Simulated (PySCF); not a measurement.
**G0W0@r2SCAN/aug-cc-pVDZ run of NO2 (nitrogen dioxide)**

We compute quasiparticle levels of NO2 (nitrogen dioxide). The job is set up through a Python script.

The results are computed with PySCF 2.14.0.

3 further runs of the same task are left out: 3 set aside as unsound or not needed.

**The experiment to reproduce.**

From NIST CCCBDB, for the gas: dipole moment 0.32 D.

How close the calculation comes is told below.

## Step 1: The structure to begin with

NO2: 3 atoms, total charge 0, spin state doublet. SMILES: `[O]N=O`. Geometry: relaxed at PBE0-D4/def2-TZVP.

Bond lengths: O1–N2 1.183 Å, N2–O3 1.183 Å. Angles: O1–N2–O3 134.8°.

## Step 2: Quasiparticle levels at G0W0@r2SCAN/aug-cc-pVDZ

job.py reads:

```python
# nitrogen dioxide
from pyscf import gto, dft
from pyscf.gw.ugw_ac import UGWAC

mol = gto.M(
    atom='''
O      0.396389    -2.045043     0.001172
N     -0.501666    -0.017215    -0.275692
O      0.105239     2.062258     0.274521
''',
    unit='bohr',
    spin=1,
    verbose=4,
    basis='aug-cc-pvdz',
    max_memory=1860,
)

ks = dft.UKS(mol, xc='r2scan')
ks.grids.level = 5
ks.conv_tol = 1e-10
ks.kernel()
if not ks.converged:
    ks = ks.newton().run(ks.mo_coeff, ks.mo_occ)

e_tot = ks.e_tot
print('Final energy', e_tot)

nocc = mol.nelec[0]
orbs = list(range(max(0, nocc - 2), min(mol.nao, nocc + 2)))
mygw = UGWAC(ks)
mygw.orbs = orbs
mygw.kernel()
for s in range(2):
    print('spin', s)
    for p in orbs:
        print('%4d %12.4f %12.4f' % (p + 1, ks.mo_energy[s][p] * 27.211386, mygw.mo_energy[s][p] * 27.211386))
```

Launch:

```console
$ OMP_NUM_THREADS=1 python job.py
```

What it wrote:

```text
PySCF version 2.14.0

[INPUT] num. atoms = 3
[INPUT] num. electrons = 23
[INPUT] charge = 0
[INPUT] spin (= nelec alpha-beta = 2S) = 1
[INPUT] symmetry False subgroup None
[INPUT] Mole.unit = bohr
[INPUT] Symbol           X                Y                Z      unit          X                Y                Z       unit  Magmom
[INPUT]  1 O      0.209760025459  -1.082190150951   0.000620195691 AA    0.396389000000  -2.045043000000   0.001172000000 Bohr   0.0
[INPUT]  2 N     -0.265470214693  -0.009109785686  -0.145889923633 AA   -0.501666000000  -0.017215000000  -0.275692000000 Bohr   0.0
[INPUT]  3 O      0.055690080500   1.091299936637   0.145270257119 AA    0.105239000000   2.062258000000   0.274521000000 Bohr   0.0

nuclear repulsion = 65.6205550340642
number of shells = 24
number of NR pGTOs = 105
number of NR cGTOs = 69
basis = aug-cc-pvdz
ecp = {}

[... 37 lines left out ...]
WARN: HOMO -0.208628926952231 >= LUMO -0.20862892695223
[... 46 lines left out ...]
converged SCF energy = -205.023681991947  <S^2> = 0.75359865  2S+1 = 2.0035954
Final energy -205.02368199194703
[... 1 line left out ...]
******** <class 'pyscf.gw.ugw_ac.UGWAC'> ********
method = UGWAC
GW nmo = 69
GW nocc = (np.int64(12), np.int64(11)), nvir = <generator object UGWAC.dump_flags.<locals>.<genexpr>>
frozen orbitals = None
off-diagonal self-energy = False
GW density matrix = False
density-fitting for exchange = False
outcore for self-energy= False
broadening parameter = 5.000e-03
number of grids = 100
analytic continuation method = pade
imaginary frequency cutoff = 5.0
Pade points = 18
Pade step ratio = 0.667
use perturbative linearized QP eqn = False
QPE max iter = 100
QPE tolerance = 1.0e-06

Starting get_sigma_diag main loop with 100 frequency points.
   1    2    3    4    5    6    7    8    9   10   11   12
  13   14   15   16   17   18   19   20   21   22   23   24
  25   26   27   28   29   30   31   32   33   34   35   36
  37   38   39   40   41   42   43   44   45   46   47   48
  49   50   51   52   53   54   55   56   57   58   59   60
  61   62   63   64   65   66   67   68   69   70   71   72
  73   74   75   76   77   78   79   80   81   82   83   84
  85   86   87   88   89   90   91   92   93   94   95   96
  97   98   99  100
Finished get_sigma_diag main loop.

WARN: GW QP energies may not be sorted from min to max

spin 0
  11      -9.5605     -12.9550
  12      -6.8313      -9.9457
  13      -3.3235       1.2322
  14       1.1604       2.3579
spin 1
  11      -8.7268     -11.8826
  12      -4.6367      -0.6577
  13      -2.7517       1.8244
  14       1.3803       2.4899
```

It took 28 s on 1 thread of Arm Neoverse V1, shared host; peak memory 0.41 GiB.

## Step 3: Results


| quantity | value |
| --- | --- |
| ground-state or mean-field energy | -205.02368 Eh |
| dipole moment (r2SCAN Kohn–Sham density) | 0.31 D |
| HOMO energy (r2SCAN Kohn–Sham orbitals) (highest over α and β) | -6.83 eV |
| LUMO energy (r2SCAN Kohn–Sham orbitals) (lowest over α and β) | -4.64 eV |
| ⟨S²⟩ of the reference determinant | 0.754 |

What this shows: Experiment gives 0.32 D for the dipole moment (NIST CCCBDB), so the computed value is 0.01 D (4 %) too low.
